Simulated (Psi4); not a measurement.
**C2H4F2 (1,1-difluoroethane) at CAM-B3LYP/6-311+G(d,p)**

What is the vertical ionisation energy of C2H4F2 (1,1-difluoroethane) at CAM-B3LYP/6-311+G**? 

Program for the calculation: Psi4 1.11.

1 further run of the same task is left out (set aside as unsound or not needed).

**The experiment to reproduce.**

From NIST CCCBDB, for the gas: dipole moment 2.27 D.

The results are compared with them further down.

## Step 1: The molecule

C2H4F2: 8 atoms, total charge 0, spin state singlet. As SMILES, `CC(F)F`. Geometry: relaxed at PBE0-D4/def2-TZVP.

Bond lengths: C1–C2 1.497 Å, C2–F3 1.361 Å, C2–F4 1.361 Å, C1–H5 1.091 Å, C1–H6 1.091 Å, C1–H7 1.090 Å, C2–H8 1.095 Å. Some angles: C1–C2–F3 110.3°, C1–C2–F4 110.3°, F3–C2–F4 107.0°, C1–C2–H8 114.0°, F3–C2–H8 107.5°, F4–C2–H8 107.5°, C2–C1–H5 109.4°, C2–C1–H6 109.9°, C2–C1–H7 109.9°, H5–C1–H6 109.3°.

## Step 2: Energy and gradient at CAM-B3LYP/6-311+G(d,p)

Contents of calc.py:

```python
import psi4

psi4.set_memory('1600 MB')
psi4.set_num_threads(1)
psi4.core.set_output_file('c2h4f2.out', False)

m = psi4.geometry("""
C      0.003300     0.777600     0.023300
C     -0.052000    -0.718200    -0.008200
F      0.925500    -1.243400     0.779100
F      0.168200    -1.172100    -1.271900
H      0.981400     1.111900    -0.325400
H     -0.157200     1.132800     1.041800
H     -0.771000     1.190600    -0.624000
H     -1.006100    -1.136400     0.329500
symmetry c1
""")

options = {'basis': '6-311+G**', 'puream': True, 'e_convergence': 1e-09, 'd_convergence': 1e-08, 'scf_type': 'pk', 'dft_radial_points': 99, 'dft_spherical_points': 590}
psi4.set_options(options)

energy_value, wavefunction = psi4.gradient("cam-b3lyp", return_wfn=True)
print('gradient / Eh bohr^-1')
print(energy_value.np.round(6))
print(f'energy = {wavefunction.energy():.10f} Eh')
```

Command:

```bash
$ python calc.py
```

c2h4f2.out:

```text
[...]
  Running in c1 symmetry.
[...]
  Nuclear repulsion =  132.710581920423635
[...]
  Multiplicity = 1
[...]
  Nalpha       = 17
  Nbeta        = 17
[...]
    Number of basis functions: 112
[...]
   @RKS iter   1:  -278.13327943214006   -3.41856e-01   5.82488e-03 ADIIS/DIIS
[...]
   @RKS iter  12:  -278.31080000429171   -6.82121e-13   8.03372e-10 DIIS
[...]
    Orbital Energies [Eh]
    ---------------------
    Doubly Occupied:
       1A    -24.761870     2A    -24.761835     3A    -10.413451
       4A    -10.259522     5A     -1.343974     6A     -1.282610
       7A     -0.867592     8A     -0.736802     9A     -0.639138
      10A     -0.627748    11A     -0.587627    12A     -0.515898
      13A     -0.499686    14A     -0.489762    15A     -0.472339
      16A     -0.466734    17A     -0.416195
[...]
  @RKS Final Energy:  -278.31080000429171
   => Energetics <=
    Nuclear Repulsion Energy =            132.7105819204236354
    One-Electron Energy =                -647.0020891916049095
    Two-Electron Energy =                 260.4291030468694430
    DFT Exchange-Correlation Energy =     -24.4483957799798794
    Empirical Dispersion Energy =           0.0000000000000000
    VV10 Nonlocal Energy =                  0.0000000000000000
    Total Energy =                       -278.3108000042916501
[...]
 Multipole Moments:
 ------------------------------------------------------------------------------------
     Multipole            Electronic (a.u.)      Nuclear  (a.u.)        Total (a.u.)
 ------------------------------------------------------------------------------------
 L = 1.  Multiply by 2.5417464519 to convert [e a0] to [Debye]
 Dipole X            :          1.8393994           -2.4677971           -0.6283977
 Dipole Y            :         -4.9430293            5.6432636            0.7002343
 Dipole Z            :         -0.8509218            1.1074789            0.2565571
 Magnitude           :                                                    0.9752094
[...]
  -Total Gradient:
     Atom            X                  Y                   Z
    ------   -----------------  -----------------  -----------------
       1       -0.000441890505    -0.001456254050     0.000052251683
       2        0.007627308913    -0.003198849973    -0.002871754286
       3       -0.004285085524     0.002488482159    -0.003076289334
       4       -0.001204742317     0.002189920455     0.005223068652
       5        0.000183633613    -0.000045636237    -0.000058016960
       6       -0.000071821643     0.000052394514     0.000148931273
       7       -0.000121254335     0.000044738150    -0.000036054379
       8       -0.001704757179    -0.000069222500     0.000624931055
[...]
```

The script printed:

```text
gradient / Eh bohr^-1
[[-4.420e-04 -1.456e-03  5.200e-05]
 [ 7.627e-03 -3.199e-03 -2.872e-03]
 [-4.285e-03  2.488e-03 -3.076e-03]
 [-1.205e-03  2.190e-03  5.223e-03]
 [ 1.840e-04 -4.600e-05 -5.800e-05]
 [-7.200e-05  5.200e-05  1.490e-04]
 [-1.210e-04  4.500e-05 -3.600e-05]
 [-1.705e-03 -6.900e-05  6.250e-04]]
energy = -278.3108000043 Eh
```

Run time: 60 s. Hardware: 1 thread of Intel Xeon Platinum 8259CL at 2.50GHz (Skylake/Cascade Lake), shared host; peak memory 0.8 GiB.

## Step 3: The doublet cation, same level

Contents of c2h4f2.dat:

```
memory 1600 MB

molecule system {
  1 2
  C      0.003300     0.777600     0.023300
  C     -0.052000    -0.718200    -0.008200
  F      0.925500    -1.243400     0.779100
  F      0.168200    -1.172100    -1.271900
  H      0.981400     1.111900    -0.325400
  H     -0.157200     1.132800     1.041800
  H     -0.771000     1.190600    -0.624000
  H     -1.006100    -1.136400     0.329500
  symmetry c1
}

set {
  reference            uks
  puream               true
  e_convergence        1e-09
  d_convergence        1e-08
  scf_type             pk
  dft_radial_points    99
  dft_spherical_points 590
  maxiter              100
}

energy_value, wavefunction = gradient("cam-b3lyp/6-311+G**", return_wfn=True)
oeprop(wavefunction, "DIPOLE", "WIBERG_LOWDIN_INDICES", "QUADRUPOLE")
```

Command:

```bash
$ psi4 -n 1 c2h4f2.dat c2h4f2.out
```

c2h4f2.out, cut to the lines that bear on the results:

```text
[...]
  Running in c1 symmetry.
[...]
  Nuclear repulsion =  132.710581920423635
[...]
  Multiplicity = 2
[...]
  Nalpha       = 17
  Nbeta        = 16
[...]
    Number of basis functions: 112
[...]
   @UKS iter   1:  -277.71073863049770    8.06850e-02   4.80109e-03 DIIS/ADIIS
[...]
   @UKS iter  17:  -277.84649518786273   -1.30740e-11   5.94154e-09 DIIS
[...]
   @S^2 Observed:                7.536773968E-01
[...]
  @UKS Final Energy:  -277.84649518786273
   => Energetics <=
    Nuclear Repulsion Energy =            132.7105819204236354
    One-Electron Energy =                -636.8930414374749489
    Two-Electron Energy =                 250.5114288006120944
    DFT Exchange-Correlation Energy =     -24.1754644714235205
    Empirical Dispersion Energy =           0.0000000000000000
    VV10 Nonlocal Energy =                  0.0000000000000000
    Total Energy =                       -277.8464951878627289
[...]
  -Total Gradient:
     Atom            X                  Y                   Z
    ------   -----------------  -----------------  -----------------
       1        0.017380977497    -0.066314232126    -0.008771686916
       2       -0.091404729931     0.074266492385     0.036363173225
       3        0.034698938419    -0.015595116330     0.018176608470
       4        0.014226674290    -0.013676261811    -0.037294203077
       5       -0.006726859808     0.011355566007     0.002882701436
       6        0.001723233371     0.005563123698    -0.002169749531
       7        0.002876254699     0.005444153995     0.000898478716
       8        0.027206759026    -0.001038171358    -0.010078201267
[...]
 Multipole Moments:
 ------------------------------------------------------------------------------------
     Multipole            Electronic (a.u.)      Nuclear  (a.u.)        Total (a.u.)
[...]
```

Wall time 1.8 min (1 thread of Intel Xeon Platinum 8259CL at 2.50GHz (Skylake/Cascade Lake), shared host); peak memory 0.8 GiB.

## Step 4: What came out

Level: CAM-B3LYP/6-311+G**.

| quantity | value |
| --- | --- |
| singlet C2H4F2: total energy | -278.31080 Eh |
| singlet C2H4F2: dipole moment | 2.48 D |
| singlet C2H4F2: HOMO energy | -11.33 eV |
| singlet C2H4F2: LUMO energy | 0.88 eV |
| singlet C2H4F2: HOMO–LUMO gap | 12.20 eV |
| singlet C2H4F2: largest force on an atom | 0.450 eV/Å |
| doublet cation: total energy | -277.84650 Eh |
| doublet cation: HOMO energy (highest over α and β) | -19.80 eV |
| doublet cation: LUMO energy (lowest over α and β) | -13.96 eV |
| doublet cation: ⟨S²⟩ | 0.754 |
| doublet cation: largest force on an atom | 6.338 eV/Å |
| vertical ionisation energy (to the doublet cation) | 12.634 eV |

What this shows: Removing an electron at fixed nuclei costs 12.63 eV (1219 kJ/mol). The largest force (singlet C2H4F2) is 0.45 eV/Å: the shape isn't a stationary point for this species at this level. The negative HOMO energy of the first species, 11.33 eV, lies 1.31 eV below that difference. At CAM-B3LYP/6-311+G**: Experiment gives 2.27 D for the dipole moment (NIST CCCBDB), so the computed value is 0.21 D (9 %) too high.
